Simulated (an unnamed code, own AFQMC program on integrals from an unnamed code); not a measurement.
# CH₃Al (singlet): AFQMC on the coupled-cluster ladder at distance Al1–C2 = 6.426 Å, cc-pVDZ, part 2 of 2

unnamed code, Gaussian basis, and an in-house AFQMC program on its integrals; all values are calculated; cc-pVDZ, frozen cores.

### Step 12. UHF

Contents of in.yaml:

```yaml
crystal:
  periodic: [false, false, false]
  atoms:
    - {symbol: Al, position_ang: [0.000000, 0.000000, 1.984792]}
    - {symbol: C, position_ang: [0.000000, 0.000000, -4.441208]}
    - {symbol: H, position_ang: [0.000000, 1.432477, 2.657906]}
    - {symbol: H, position_ang: [0.000000, -1.432476, 2.657906]}
    - {symbol: H, position_ang: [0.000000, 0.000000, -5.524897]}
basis:
  gaussian: {orbitals: cc-pVDZ}
magnetization: {spin_polarized: true, initial_magnetization: 0}
hamiltonian: {xc: hf}
output: {orbitals: {seedname: orbitals}}
```

Launch:

```
> dft run in.yaml --threads 1 --pin off --events-out ev --progress --plain --max-ram 1382MiB
```

Log (excerpt; [...] marks lines left out):

```text
Functional definition: HF
  name "HF"
  cite "Fock, Z. Phys. 61, 126 (1930) doi:10.1007/BF01340294"
  parent pbe
[...]
443 factors; integrals over basis functions are off by at most 1.0e-3 eV
[...]
mean field -7654.53296876 eV, -281.2988981732 hartree, gradient 3.9e-6 eV, S^2 1.353294; 9 other end points of the search recorded, 0 dependent functions left out
reference -7654.53296876 eV, -281.2988981732 hartree; 11, 11 occupied and 36, 36 virtual orbitals, 443 factors
Total energy: -7654.53296876 eV, -281.2988981732 hartree
```

It took 1.7 s on 1 thread of Arm Neoverse V2, shared host.

From the report: ⟨S²⟩ of the determinant 1.353 (pure singlet: 0.00). The determinant is far from a pure spin state, so its energy mixes those of several spin states (harmless only where they are near-degenerate, as at dissociation).

### Step 13. CCSD(T) on UHF

Edit in.yaml of step 12 so:

```diff
@@ -11,3 +11,2 @@
 magnetization: {spin_polarized: true, initial_magnetization: 0}
-hamiltonian: {xc: hf}
-output: {orbitals: {seedname: orbitals}}
+correlation: {method: ccsd_t, electrons: outside_noble_gas, hamiltonian_folder: ham}
```

Launched as before.

Log (excerpt; [...] marks lines left out):

```text
Functional definition: HF
  name "HF"
  cite "Fock, Z. Phys. 61, 126 (1930) doi:10.1007/BF01340294"
  parent pbe
[...]
443 factors; integrals over basis functions are off by at most 1.0e-3 eV
[...]
mean field -7654.53296876 eV, -281.2988981732 hartree, gradient 1.3e-10 eV, S^2 1.353293; 35 other end points of the search recorded, 0 dependent functions left out
determinant -7654.53296876 eV, -281.2988981732 hartree, with singles and doubles -7659.26545873 eV, -281.4728139719 hartree
determinant -7654.53293960 eV, -281.2988971016 hartree, with singles and doubles -7659.26543712 eV, -281.4728131776 hartree
determinant -7654.53277695 eV, -281.2988911243 hartree, with singles and doubles -7659.26524296 eV, -281.4728060423 hartree
determinant -7654.53255709 eV, -281.2988830445 hartree, with singles and doubles -7659.26498188 eV, -281.4727964479 hartree
[...]
determinant -7654.53277695 eV, -281.2988911243 hartree, with singles and doubles -7659.31849394 eV, -281.4747629796 hartree
determinant -7654.53255709 eV, -281.2988830445 hartree, with singles and doubles -7659.31825226 eV, -281.4747540981 hartree
determinant -7654.53236797 eV, -281.2988760946 hartree, with singles and doubles -7659.31801570 eV, -281.4747454047 hartree
determinant -7654.43651384 eV, -281.2953535204 hartree, with singles and doubles -7659.32862991 eV, -281.4751354698 hartree
6 core orbitals not correlated: weight in the atoms' cores, before any rotation towards them, 1.000 or more for the frozen orbitals, at most 0.000 for the correlated occupied ones
reference -7654.43651384 eV, -281.2953535204 hartree; 5, 5 occupied and 36, 36 virtual orbitals, 443 factors
second order -3.66839755 eV of doubles, -0.00000000 eV of singles
cycle   1  -4.89212143 eV  change   -5.4e-6 eV  update   1.3e-6
perturbative correction -0.07725005 eV, -0.0028388868 hartree
Total energy: -7659.40588532 eV, -281.4779745536 hartree
```

Wall time 20 s (1 thread of Arm Neoverse V2, shared host).

From the report: ⟨S²⟩ of the determinant 1.010 (pure singlet: 0.00); correlation -4.9694 eV; T1 0.012; largest double amplitude 0.10. The determinant is far from a pure spin state, so its energy mixes those of several spin states (harmless only where they are near-degenerate, as at dissociation).

This run also writes the integrals to the folder ham.

### Step 14. CCSDT(Q) on UHF

Edit in.yaml of step 13 so:

```diff
@@ -11,2 +11,2 @@
 magnetization: {spin_polarized: true, initial_magnetization: 0}
-correlation: {method: ccsd_t, electrons: outside_noble_gas, hamiltonian_folder: ham}
+correlation: {method: ccsdt_q, electrons: outside_noble_gas}
```

Same command.

Log (excerpt; [...] marks lines left out):

```text
Functional definition: HF
  name "HF"
  cite "Fock, Z. Phys. 61, 126 (1930) doi:10.1007/BF01340294"
  parent pbe
[...]
815 factors; integrals over basis functions are off by at most 2.4e-7 eV
[...]
mean field -7654.53301002 eV, -281.2988996894 hartree, gradient 2.1e-10 eV, S^2 1.353296; 34 other end points of the search recorded, 0 dependent functions left out
determinant -7654.53301002 eV, -281.2988996894 hartree, with singles and doubles -7659.26550555 eV, -281.4728156922 hartree
determinant -7654.53298100 eV, -281.2988986231 hartree, with singles and doubles -7659.26548434 eV, -281.4728149128 hartree
determinant -7654.53281364 eV, -281.2988924725 hartree, with singles and doubles -7659.26527551 eV, -281.4728072387 hartree
determinant -7654.53259835 eV, -281.2988845608 hartree, with singles and doubles -7659.26502860 eV, -281.4727981648 hartree
[...]
determinant -7654.53259835 eV, -281.2988845608 hartree, with singles and doubles -7659.31829949 eV, -281.4747558340 hartree
determinant -7654.53240924 eV, -281.2988776111 hartree, with singles and doubles -7659.31806412 eV, -281.4747471841 hartree
determinant -7654.43655372 eV, -281.2953549856 hartree, with singles and doubles -7659.32867795 eV, -281.4751372351 hartree
6 core orbitals not correlated: weight in the atoms' cores, before any rotation towards them, 1.000 or more for the frozen orbitals, at most 0.000 for the correlated occupied ones
reference -7654.43655372 eV, -281.2953549856 hartree; 5, 5 occupied and 36, 36 virtual orbitals, 815 factors
second order -3.66844677 eV of doubles, -0.00000000 eV of singles
cycle   1  -4.49649892 eV  change   -8.3e-1 eV  update   7.3e-2
[...]
cycle  11  -4.99522295 eV  change  -5.9e-10 eV  update   1.1e-6
perturbative correction -0.00206477 eV, -0.0000758789 hartree
Total energy: -7659.43384143 eV, -281.4790019220 hartree
```

Run time: 1.8 min. Hardware: 1 thread of Arm Neoverse V2, shared host; peak memory 0.58 GiB.

From the report: ⟨S²⟩ of the determinant 1.010 (pure singlet: 0.00); correlation -4.9973 eV; T1 0.012; largest double amplitude 0.11. The determinant is far from a pure spin state, so its energy mixes those of several spin states (harmless only where they are near-degenerate, as at dissociation).

### Step 15. Phaseless AFQMC, CISD trial on UHF

It reads the integrals that the CCSD(T) run on this determinant wrote.

Launch:

```
> afqmc ham --method phaseless --trial cisd --walkers 60 --populations 1 --least-time 40 --time-step 0.005 --steps-per-block 50 --equilibration-blocks 40 --max-blocks 300 --target-error 0.00076 --factor-cut 1e-05 --start spin_pure --seed 1347 --release-times 0.24,0.51,0.99,1.62,2.4 --release-step 0.03 --release-every 4 --taylor-order 6
```

Log:

```text
orbitals 41  electrons 5 5  factors 278 of 443
reference energy -281.29535352 Eh
CCSD correlation -0.17978210 Eh in 11 cycles, weight of the determinant in the CISD state 0.8906
energy of the start -281.474982 Eh
 block  time / (1/Eh)  mean weight  energy / Eh
     1     0.250  0.9992  -281.472658
     2     0.500  1.0001  -281.472847
     3     0.750  0.9988  -281.473928
     4     1.000  0.9989  -281.474747
     5     1.250  1.0009  -281.475385
     6     1.500  1.0007  -281.476082
     7     1.750  1.0011  -281.475421
     8     2.000  0.9993  -281.477623
     9     2.250  1.0014  -281.477067
    10     2.500  1.0013  -281.477729
    11     2.750  1.0006  -281.477981
    16     4.000  1.0003  -281.479339
    21     5.250  0.9994  -281.480419
    26     6.500  0.9989  -281.477355
    31     7.750  1.0000  -281.476760
    36     9.000  1.0015  -281.477467
    41    10.250  0.9981  -281.479186
    46    11.500  1.0005  -281.476119
    51    12.750  1.0001  -281.478967
    56    14.000  0.9994  -281.481387
    61    15.250  0.9986  -281.477780
    66    16.500  1.0012  -281.484257
    71    17.750  0.9974  -281.483365
    76    19.000  0.9997  -281.479229
    81    20.250  0.9990  -281.479347
    86    21.500  0.9997  -281.478706
    91    22.750  1.0007  -281.476321
    96    24.000  0.9996  -281.477967
   101    25.250  0.9992  -281.477971
   106    26.500  1.0014  -281.475344
   111    27.750  0.9982  -281.479712
   116    29.000  1.0014  -281.477441
   121    30.250  0.9984  -281.479153
   126    31.500  0.9996  -281.480871
   131    32.750  0.9996  -281.476434
   136    34.000  0.9992  -281.478805
   141    35.250  1.0025  -281.477463
   146    36.500  1.0000  -281.475789
   151    37.750  1.0024  -281.479097
   156    39.000  0.9993  -281.482049
   161    40.250  0.9996  -281.475386
   166    41.500  0.9964  -281.475039
   171    42.750  0.9989  -281.479171
   176    44.000  0.9992  -281.478678
   181    45.250  1.0006  -281.477688
   186    46.500  1.0004  -281.477873
   191    47.750  0.9998  -281.478101
   196    49.000  0.9981  -281.473916
blocks merged  error / Eh  count
     1  0.000228  160
     2  0.000291  80
     4  0.000352  40
     8  0.000441  20
    16  0.000463  10
released: time / (1/Eh)  energy / Eh  error  mean overlap
  0.24  -281.477913  0.000386  1.0098
  0.51  -281.478455  0.000330  0.9963
  0.99  -281.478698  0.000399  1.0018
  1.62  -281.478905  0.000561  0.9916
  2.40  -281.478607  0.000573  0.9697
energy -281.478146 +/- 0.000441 Eh
```

Hardware: 1 thread of Arm Neoverse V2, shared host.

Energy -7659.4106 ± 0.0120 eV. The run doesn't count as converged. Caveats: constraint bias not in the error; error not settled.

### Step 16. Phaseless AFQMC, single-determinant trial on UHF

It reads the integrals that the CCSD(T) run on this determinant wrote.

Launch:

```
> afqmc ham --method phaseless --trial hf --walkers 120 --populations 1 --least-time 40 --time-step 0.005 --steps-per-block 20 --equilibration-blocks 160 --max-blocks 600 --target-error 0.00228 --factor-cut 1e-05 --start spin_pure --seed 7038 --taylor-order 6
```

Log:

```text
orbitals 41  electrons 5 5  factors 278 of 443
reference energy -281.29535352 Eh
CCSD correlation -0.17978210 Eh in 11 cycles, weight of the determinant in the CISD state 0.8906
energy of the start -281.295503 Eh
 block  time / (1/Eh)  mean weight  energy / Eh
     1     0.100  1.0009  -281.328759
     2     0.200  1.0003  -281.355889
     3     0.300  1.0012  -281.380138
     4     0.400  1.0005  -281.396158
     5     0.500  1.0008  -281.408572
     6     0.600  0.9994  -281.416208
     7     0.700  0.9993  -281.426964
     8     0.800  1.0006  -281.428517
     9     0.900  1.0002  -281.438787
    10     1.000  1.0013  -281.450502
    15     1.500  1.0003  -281.482202
    29     2.900  0.9978  -281.463458
    43     4.300  1.0016  -281.495108
    57     5.700  1.0011  -281.485361
    71     7.100  0.9990  -281.488622
    85     8.500  1.0000  -281.475477
    99     9.900  1.0010  -281.486080
   113    11.300  0.9985  -281.487654
   127    12.700  1.0012  -281.477491
   141    14.100  1.0012  -281.464557
   155    15.500  0.9985  -281.497260
   169    16.900  1.0011  -281.494682
   183    18.300  1.0008  -281.476354
   197    19.700  1.0011  -281.487449
   211    21.100  1.0001  -281.480182
   225    22.500  0.9993  -281.464451
   239    23.900  1.0003  -281.473003
   253    25.300  0.9996  -281.532120
   267    26.700  0.9968  -281.463429
   281    28.100  1.0000  -281.474134
   295    29.500  0.9993  -281.476044
   309    30.900  1.0007  -281.463184
   323    32.300  0.9991  -281.485782
   337    33.700  1.0005  -281.480710
   351    35.100  1.0024  -281.483838
   365    36.500  0.9991  -281.471426
   379    37.900  1.0008  -281.472425
   393    39.300  1.0003  -281.486671
   407    40.700  1.0011  -281.475732
   421    42.100  1.0006  -281.481852
   435    43.500  0.9989  -281.475693
   449    44.900  0.9990  -281.468233
   463    46.300  1.0004  -281.480408
   477    47.700  1.0014  -281.477995
   491    49.100  1.0016  -281.470335
   505    50.500  1.0005  -281.504310
   519    51.900  0.9995  -281.474213
   533    53.300  0.9990  -281.452341
   547    54.700  0.9988  -281.466342
blocks merged  error / Eh  count
     1  0.000711  400
     2  0.000947  200
     4  0.001249  100
     8  0.001528  50
    16  0.001831  25
    32  0.001574  12
energy -281.477416 +/- 0.001831 Eh
```

Energy -7659.3907 ± 0.0498 eV. Caveats: constraint bias not in the error.

### Step 17. All levels side by side

On the RHF determinant, counted from CCSDT(Q) (a yardstick, not exact):

```tsv
level	energy (eV)	from CCSDT(Q) (kJ/mol)	statistical error (kJ/mol)
HF	-7649.6628	+944.7	
MP2	-7658.1724	+123.7	
CCSD	-7658.6719	+75.5	
CCSD(T)	-7659.7689	-30.3	
CCSDT(Q)	-7659.4543	0.0	
Phaseless AFQMC, CISD trial, step 0.005, 60 walkers	-7659.1430	+30.0	3.9
Phaseless AFQMC, single-determinant trial, step 0.005, 120 walkers	-7657.2584	+211.9	12.6
```

On the UHF determinant, counted from CCSDT(Q) (a yardstick, not exact):

```tsv
level	energy (eV)	from CCSDT(Q) (kJ/mol)	statistical error (kJ/mol)
HF	-7654.4365	+482.2	
MP2	-7658.1049	+128.2	
CCSD	-7659.3286	+10.2	
CCSD(T)	-7659.4059	+2.7	
CCSDT(Q)	-7659.4338	0.0	
Phaseless AFQMC, single-determinant trial, step 0.005, 120 walkers	-7659.3907	+4.2	4.8
```

The functionals' totals stand on their own zeros and serve differences with other points: PBE -7668.776 eV; r2SCAN -7672.902 eV; PBE0 -7669.823 eV; B3LYP -7675.259 eV; wB97M-V -7673.112 eV; B2PLYP -7669.957 eV.

### Step 18. Outcome

This closing draws on all 2 parts.

| quantity | value |
| --- | --- |
| CCSD(T) on RHF from CCSDT(Q) | -30.3 kJ/mol |
| Phaseless AFQMC, CISD trial on RHF from CCSDT(Q) | +30.0 ± 3.9 kJ/mol |
| Phaseless AFQMC, single-determinant trial on RHF from CCSDT(Q) | +211.9 ± 12.6 kJ/mol |
| CCSD(T) on UHF from CCSDT(Q) | +2.7 kJ/mol |
| Phaseless AFQMC, single-determinant trial on UHF from CCSDT(Q) | +4.2 ± 4.8 kJ/mol |

In words: On RHF the phaseless walk with the CISD trial lies +30.0 kJ/mol from CCSDT(Q), 8 times its error bar. A single-determinant trial moves the result by +181.8 kJ/mol. Error bars are statistical and leave out the constraint, the time step and what remains of the start.
